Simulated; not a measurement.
# The cluster CuO₂: charged states by level of theory

Aim: the energy of removing and adding an electron for the cluster CuO₂, by energy differences, and how well orbital energies stand in for it.

Computed with an electronic-structure code, Gaussian basis. Level: as each input shows.

Levels to be run: charge +1 singlet, at the geometry of the doublet (PBE0-D4/def2-TZVP, PBE-D4/def2-TZVP, r2SCAN-D4/def2-TZVP, BHLYP-D4/def2-TZVP, revPBE-D4/def2-TZVP, B3LYP-D4/def2-TZVP, ωB97M-V/def2-TZVP, B2PLYP/def2-TZVP, LC-ωPBE(0.10)/def2-TZVP, LC-ωPBE(0.15)/def2-TZVP, LC-ωPBE(0.20)/def2-TZVP, LC-ωPBE(0.30)/def2-TZVP, CCSD(T)/def2-TZVPP); charge +1 singlet, relaxed (PBE0-D4/def2-TZVP, PBE-D4/def2-TZVP); charge -1 singlet, at the geometry of the doublet (PBE0-D4/def2-TZVPD, PBE-D4/def2-TZVPD, r2SCAN-D4/def2-TZVPD, LC-ωPBE(0.10)/def2-TZVP, LC-ωPBE(0.15)/def2-TZVP, LC-ωPBE(0.20)/def2-TZVP, LC-ωPBE(0.30)/def2-TZVP, CCSD(T)/def2-TZVPD); charge -1 singlet, relaxed (PBE0-D4/def2-TZVPD, PBE-D4/def2-TZVPD); the starting doublet's energies come from earlier runs.

### 1 The geometry

The doublet was relaxed beforehand with r2SCAN-D4/def2-TZVP. At that level it is the lowest of the isomers that a small search found.

3 atoms, charge 0, spin multiplicity 2.

Atoms are counted from 1 here; the program's logs count them from 0.

Bond lengths: Cu1–O3 1.871 Å, O2–O3 1.272 Å. Angles: Cu1–O3–O2 117.1°.

No spin-orbit coupling is included.

### 2 Charge +1 singlet at the fixed geometry, PBE0-D4/def2-TZVP

Input file in.yaml:

```yaml
crystal:
  periodic: [false, false, false]
  atoms:
    - {symbol: Cu, position_ang: [-0.672232, -1.043450, 0.823068]}
    - {symbol: O, position_ang: [0.677778, 1.033599, -0.250898]}
    - {symbol: O, position_ang: [-0.005547, 0.009851, -0.572180]}
basis:
  gaussian: {orbitals: def2-TZVP}
total_charge: 1
hamiltonian: {xc: pbe0, dispersion: d4}
output: {orbitals: {seedname: orbitals}}
```

On the command line:

```console
$ dft run in.yaml --threads 2 --pin off --events-out ev --progress --plain --max-ram 4352MiB
```

What it wrote, shortened:

```text
Functional definition: PBE0
  name "PBE0"
  cite "Adamo & Barone, J. Chem. Phys. 110, 6158 (1999) doi:10.1063/1.478522"
  cite "Perdew, Burke & Ernzerhof, Phys. Rev. Lett. 77, 3865 (1996) doi:10.1103/PhysRevLett.77.3865"
  parent pbe
[...]
844 factors; their error is unknown
[...]
mean field -48712.53569658 eV, -1790.1526683067 hartree, gradient 2.3e-6 eV, S^2 0.000000; 1 other end points of the search recorded, 0 dependent functions left out
reference -48712.53572332 eV, -1790.1526692893 hartree; 22, 22 occupied and 85, 85 virtual orbitals, 844 factors
Total energy: -48712.56365018 eV, -1790.1536955826 hartree
```

Run time: 2.9 s. Hardware: 2 threads of Arm Neoverse V2, shared host.

Report: HOMO -14.28 eV, LUMO -11.80 eV.

### 3 Charge +1 singlet at the fixed geometry, PBE-D4/def2-TZVP

start.molden holds the orbitals of an earlier run on this state, given as this run's starting guess.

in.yaml, as its differences from that of step 2:

```diff
@@ -7,5 +7,6 @@
 basis:
-  gaussian: {orbitals: def2-TZVP}
+  gaussian: {orbitals: def2-TZVP, initial_orbitals: start.molden}
 total_charge: 1
-hamiltonian: {xc: pbe0, dispersion: d4}
+hamiltonian: {xc: pbe, dispersion: d4}
+scf: {omitted_lower_state_checks: [starts]}
 output: {orbitals: {seedname: orbitals}}
```

Launched as before.

What it wrote, shortened:

```text
Functional definition: PBE
  name "PBE"
  cite "Perdew, Burke & Ernzerhof, Phys. Rev. Lett. 77, 3865 (1996) doi:10.1103/PhysRevLett.77.3865"
  parent pbe
[...]
755 factors; their error is unknown
[...]
mean field -48713.35511988 eV, -1790.1827815574 hartree, gradient 1.1e-5 eV, S^2 0.000000; 0 other end points of the search recorded, 0 dependent functions left out
reference -48713.35515532 eV, -1790.1827828598 hartree; 22, 22 occupied and 85, 85 virtual orbitals, 755 factors
Total energy: -48713.38895455 eV, -1790.1840249587 hartree
Checks for a lower state left out: starts
```

It took 1.2 s on 2 threads of Arm Neoverse V2, shared host.

HOMO -12.54 eV, LUMO -13.07 eV. Doubts: an empty level lies below a filled one.

### 4 Charge +1 singlet at the fixed geometry, r2SCAN-D4/def2-TZVP

in.yaml, as its differences from that of step 3:

```diff
@@ -9,3 +9,3 @@
 total_charge: 1
-hamiltonian: {xc: pbe, dispersion: d4}
+hamiltonian: {xc: r2scan, dispersion: d4}
 scf: {omitted_lower_state_checks: [starts]}
```

Launched as before.

What it wrote, shortened:

```text
Functional definition: r2SCAN
  name "r2SCAN"
  cite "Furness, Kaplan, Ning, Perdew & Sun, J. Phys. Chem. Lett. 11, 8208 (2020) doi:10.1021/acs.jpclett.0c02405"
  cite "Furness, Kaplan, Ning, Perdew & Sun, J. Phys. Chem. Lett. 11, 9248 (2020) doi:10.1021/acs.jpclett.0c03077"
  parent r2scan
[...]
755 factors; their error is unknown
[...]
mean field -48721.25238903 eV, -1790.4730008460 hartree, gradient 2.9e-6 eV, S^2 0.000000; 0 other end points of the search recorded, 0 dependent functions left out
reference -48721.25240099 eV, -1790.4730012853 hartree; 22, 22 occupied and 85, 85 virtual orbitals, 755 factors
Total energy: -48721.25950206 eV, -1790.4732622448 hartree
Checks for a lower state left out: starts
```

It took 2.5 s on 2 threads of Arm Neoverse V2, shared host.

From the report: HOMO -12.68 eV, LUMO -12.87 eV. Doubts: an empty level lies below a filled one.

### 5 Charge +1 singlet at the fixed geometry, BHLYP-D4/def2-TZVP

in.yaml, as its differences from that of step 4:

```diff
@@ -9,3 +9,3 @@
 total_charge: 1
-hamiltonian: {xc: r2scan, dispersion: d4}
+hamiltonian: {xc: {name: BHLYP}, dispersion: d4}
 scf: {omitted_lower_state_checks: [starts]}
```

The command is unchanged.

What it wrote, shortened:

```text
Functional definition: BHLYP
  name "BHLYP"
  cite "Becke, J. Chem. Phys. 98, 1372 (1993) doi:10.1063/1.464304"
  cite "Becke, Phys. Rev. A 38, 3098 (1988) doi:10.1103/PhysRevA.38.3098"
  cite "Lee, Yang & Parr, Phys. Rev. B 37, 785 (1988) doi:10.1103/PhysRevB.37.785"
[...]
922 factors; their error is unknown
[...]
mean field -48719.59504808 eV, -1790.4120946894 hartree, gradient 1.7e-6 eV, S^2 0.000000; 0 other end points of the search recorded, 0 dependent functions left out
reference -48719.59517446 eV, -1790.4120993336 hartree; 22, 22 occupied and 85, 85 virtual orbitals, 922 factors
Total energy: -48719.63891349 eV, -1790.4137067135 hartree
Checks for a lower state left out: starts
```

Run time: 3 s. Hardware: 2 threads of Arm Neoverse V2, shared host.

HOMO -16.30 eV, LUMO -10.44 eV.

### 6 Charge +1 singlet at the fixed geometry, revPBE-D4/def2-TZVP

in.yaml, as its differences from that of step 5:

```diff
@@ -9,3 +9,3 @@
 total_charge: 1
-hamiltonian: {xc: {name: BHLYP}, dispersion: d4}
+hamiltonian: {xc: {name: revPBE}, dispersion: d4}
 scf: {omitted_lower_state_checks: [starts]}
```

Same command.

What it wrote, shortened:

```text
Functional definition: revPBE
  name "revPBE"
  cite "Zhang & Yang, Phys. Rev. Lett. 80, 890 (1998) doi:10.1103/PhysRevLett.80.890"
  cite "Perdew, Burke & Ernzerhof, Phys. Rev. Lett. 77, 3865 (1996) doi:10.1103/PhysRevLett.77.3865"
[...]
755 factors; their error is unknown
[...]
mean field -48720.27356371 eV, -1790.4370296789 hartree, gradient 1.1e-5 eV, S^2 0.000000; 0 other end points of the search recorded, 0 dependent functions left out
reference -48720.27360684 eV, -1790.4370312638 hartree; 22, 22 occupied and 85, 85 virtual orbitals, 755 factors
Total energy: -48720.38224364 eV, -1790.4410235924 hartree
Checks for a lower state left out: starts
```

Run time: 0.95 s. Hardware: 2 threads of Arm Neoverse V2, shared host.

Report: HOMO -12.42 eV, LUMO -12.92 eV. Doubts: an empty level lies below a filled one.

### 7 Charge +1 singlet at the fixed geometry, B3LYP-D4/def2-TZVP

in.yaml, as its differences from that of step 6:

```diff
@@ -9,3 +9,3 @@
 total_charge: 1
-hamiltonian: {xc: {name: revPBE}, dispersion: d4}
+hamiltonian: {xc: {name: B3LYP}, dispersion: d4}
 scf: {omitted_lower_state_checks: [starts]}
```

Launched as before.

What it wrote, shortened:

```text
Functional definition: B3LYP
  name "B3LYP"
  cite "Stephens, Devlin, Chabalowski & Frisch, J. Phys. Chem. 98, 11623 (1994) doi:10.1021/j100096a001"
  cite "Becke, Phys. Rev. A 38, 3098 (1988) doi:10.1103/PhysRevA.38.3098"
  cite "Lee, Yang & Parr, Phys. Rev. B 37, 785 (1988) doi:10.1103/PhysRevB.37.785"
  cite "Vosko, Wilk & Nusair, Can. J. Phys. 58, 1200 (1980) doi:10.1139/p80-159"
[...]
844 factors; their error is unknown
[...]
mean field -48724.78010496 eV, -1790.6026420152 hartree, gradient 3.5e-6 eV, S^2 0.000000; 0 other end points of the search recorded, 0 dependent functions left out
reference -48724.78029898 eV, -1790.6026491453 hartree; 22, 22 occupied and 85, 85 virtual orbitals, 844 factors
Total energy: -48724.83630119 eV, -1790.6047071884 hartree
Checks for a lower state left out: starts
```

Wall time 2.6 s (2 threads of Arm Neoverse V2, shared host).

From the report: HOMO -14.11 eV, LUMO -12.17 eV.

### 8 Charge +1 singlet at the fixed geometry, ωB97M-V/def2-TZVP

in.yaml, as its differences from that of step 7:

```diff
@@ -9,3 +9,3 @@
 total_charge: 1
-hamiltonian: {xc: {name: B3LYP}, dispersion: d4}
+hamiltonian: {xc: {name: wB97M-V}}
 scf: {omitted_lower_state_checks: [starts]}
```

The command is unchanged.

What it wrote, shortened:

```text
Functional definition: wB97M-V
  name "wB97M-V"
  cite "Mardirossian & Head-Gordon, J. Chem. Phys. 144, 214110 (2016) doi:10.1063/1.4952647"
  cite "Becke, J. Chem. Phys. 107, 8554 (1997) doi:10.1063/1.475007"
  cite "Vydrov & Van Voorhis, J. Chem. Phys. 133, 244103 (2010) doi:10.1063/1.3521275"
  # Of w^i u^j: cxij and so on, Table III.
[...]
  gx(w, u) = 1 - cx + cx01*u + cx10*w
[...]
833 factors; their error is unknown
134 factors; integrals over basis functions are off by at most 5.3e-5 eV
[...]
mean field -48720.19379967 eV, -1790.4340984043 hartree, gradient 2.2e-5 eV, S^2 0.000000; 0 other end points of the search recorded, 0 dependent functions left out
reference -48720.19384004 eV, -1790.4340998880 hartree; 22, 22 occupied and 85, 85 virtual orbitals, 833 factors
Total energy: -48720.19384004 eV, -1790.4340998880 hartree
Checks for a lower state left out: starts
```

Wall time 11 s (2 threads of Arm Neoverse V2, shared host).

From the report: HOMO -16.85 eV, LUMO -9.24 eV.

### 9 Charge +1 singlet at the fixed geometry, B2PLYP/def2-TZVP

in.yaml, as its differences from that of step 8:

```diff
@@ -9,4 +9,4 @@
 total_charge: 1
-hamiltonian: {xc: {name: wB97M-V}}
+hamiltonian: {xc: {name: B2PLYP}}
+correlation: {frozen_orbitals: {Cu: 9, O: 1}}
 scf: {omitted_lower_state_checks: [starts]}
-output: {orbitals: {seedname: orbitals}}
```

The command is unchanged.

What it wrote, shortened:

```text
Functional definition: B2PLYP
  name "B2PLYP"
  cite "Grimme, J. Chem. Phys. 124, 034108 (2006) doi:10.1063/1.2148954"
  cite "Becke, Phys. Rev. A 38, 3098 (1988) doi:10.1103/PhysRevA.38.3098"
  cite "Lee, Yang & Parr, Phys. Rev. B 37, 785 (1988) doi:10.1103/PhysRevB.37.785"
[...]
888 factors; integrals over basis functions are off by at most 8.1e-4 eV
[...]
11 core orbitals not correlated: weight in the atoms' cores, before any rotation towards them, 1.000 or more for the frozen orbitals, at most 0.000 for the correlated occupied ones
reference -48704.98432074 eV, -1789.8751603632 hartree; 11, 11 occupied and 85, 85 virtual orbitals, 888 factors
second order -30.02121176 eV of doubles, -0.00000000 eV of singles
Total energy: -48713.09004792 eV, -1790.1730403426 hartree
Checks for a lower state left out: starts
```

It took 2.6 s on 2 threads of Arm Neoverse V2, shared host.

 Doubts: restricted state is unstable towards broken spin symmetry.

### 10 Charge +1 singlet at the fixed geometry, LC-ωPBE(0.10)/def2-TZVP

in.yaml, as its differences from that of step 9:

```diff
@@ -9,4 +9,4 @@
 total_charge: 1
-hamiltonian: {xc: {name: B2PLYP}}
-correlation: {frozen_orbitals: {Cu: 9, O: 1}}
+hamiltonian: {xc: {name: LC-wPBE, parameters: {omega: 0.1/bohr}}}
 scf: {omitted_lower_state_checks: [starts]}
+output: {orbitals: {seedname: orbitals}}
```

The command is unchanged.

What it wrote, shortened:

```text
Functional definition: LC-wPBE
  name "LC-wPBE"
  cite "Vydrov & Scuseria, J. Chem. Phys. 125, 234109 (2006) doi:10.1063/1.2409292"
  cite "Heyd & Scuseria, J. Chem. Phys. 120, 7274 (2004) doi:10.1063/1.1668634"
  cite "Ernzerhof & Perdew, J. Chem. Phys. 109, 3313 (1998) doi:10.1063/1.476928"
  cite "Perdew, Burke & Ernzerhof, Phys. Rev. Lett. 77, 3865 (1996) doi:10.1103/PhysRevLett.77.3865"
  parent pbe
[...]
  with omega = 0.1/bohr from the input
[...]
755 factors; their error is unknown
43 factors; integrals over basis functions are off by at most 6.4e-6 eV
[...]
mean field -48714.21765548 eV, -1790.2144791562 hartree, gradient 5.2e-6 eV, S^2 0.000000; 0 other end points of the search recorded, 0 dependent functions left out
reference -48714.21765559 eV, -1790.2144791602 hartree; 22, 22 occupied and 85, 85 virtual orbitals, 755 factors
Total energy: -48714.21765559 eV, -1790.2144791602 hartree
Checks for a lower state left out: starts
```

Run time: 3.2 s. Hardware: 2 threads of Arm Neoverse V2, shared host.

Report: HOMO -14.04 eV, LUMO -11.63 eV.

### 11 Charge +1 singlet at the fixed geometry, LC-ωPBE(0.15)/def2-TZVP

in.yaml, as its differences from that of step 10:

```diff
@@ -9,3 +9,3 @@
 total_charge: 1
-hamiltonian: {xc: {name: LC-wPBE, parameters: {omega: 0.1/bohr}}}
+hamiltonian: {xc: {name: LC-wPBE, parameters: {omega: 0.15/bohr}}}
 scf: {omitted_lower_state_checks: [starts]}
```

The command is unchanged.

What it wrote, shortened:

```text
Functional definition: LC-wPBE
  name "LC-wPBE"
  cite "Vydrov & Scuseria, J. Chem. Phys. 125, 234109 (2006) doi:10.1063/1.2409292"
  cite "Heyd & Scuseria, J. Chem. Phys. 120, 7274 (2004) doi:10.1063/1.1668634"
  cite "Ernzerhof & Perdew, J. Chem. Phys. 109, 3313 (1998) doi:10.1063/1.476928"
  cite "Perdew, Burke & Ernzerhof, Phys. Rev. Lett. 77, 3865 (1996) doi:10.1103/PhysRevLett.77.3865"
  parent pbe
[...]
  with omega = 0.15/bohr from the input
[...]
755 factors; their error is unknown
64 factors; integrals over basis functions are off by at most 1.7e-5 eV
[...]
mean field -48714.35009911 eV, -1790.2193463699 hartree, gradient 1.5e-5 eV, S^2 0.000000; 0 other end points of the search recorded, 0 dependent functions left out
reference -48714.35009916 eV, -1790.2193463716 hartree; 22, 22 occupied and 85, 85 virtual orbitals, 755 factors
Total energy: -48714.35009916 eV, -1790.2193463716 hartree
Checks for a lower state left out: starts
```

Run time: 2.5 s. Hardware: 2 threads of Arm Neoverse V2, shared host.

From the report: HOMO -14.66 eV, LUMO -10.99 eV.

### 12 Charge +1 singlet at the fixed geometry, LC-ωPBE(0.20)/def2-TZVP

in.yaml, as its differences from that of step 11:

```diff
@@ -9,3 +9,3 @@
 total_charge: 1
-hamiltonian: {xc: {name: LC-wPBE, parameters: {omega: 0.15/bohr}}}
+hamiltonian: {xc: {name: LC-wPBE, parameters: {omega: 0.2/bohr}}}
 scf: {omitted_lower_state_checks: [starts]}
```

Launched as before.

What it wrote, shortened:

```text
Functional definition: LC-wPBE
  name "LC-wPBE"
  cite "Vydrov & Scuseria, J. Chem. Phys. 125, 234109 (2006) doi:10.1063/1.2409292"
  cite "Heyd & Scuseria, J. Chem. Phys. 120, 7274 (2004) doi:10.1063/1.1668634"
  cite "Ernzerhof & Perdew, J. Chem. Phys. 109, 3313 (1998) doi:10.1063/1.476928"
  cite "Perdew, Burke & Ernzerhof, Phys. Rev. Lett. 77, 3865 (1996) doi:10.1103/PhysRevLett.77.3865"
  parent pbe
[...]
  with omega = 0.2/bohr from the input
[...]
755 factors; their error is unknown
87 factors; integrals over basis functions are off by at most 1.9e-4 eV
[...]
mean field -48714.51173505 eV, -1790.2252863812 hartree, gradient 1.8e-5 eV, S^2 0.000000; 0 other end points of the search recorded, 0 dependent functions left out
reference -48714.51173508 eV, -1790.2252863821 hartree; 22, 22 occupied and 85, 85 virtual orbitals, 755 factors
Total energy: -48714.51173508 eV, -1790.2252863821 hartree
Checks for a lower state left out: starts
```

It took 2.7 s on 2 threads of Arm Neoverse V2, shared host.

HOMO -15.24 eV, LUMO -10.46 eV.

(Continued in part 2 of 3.)
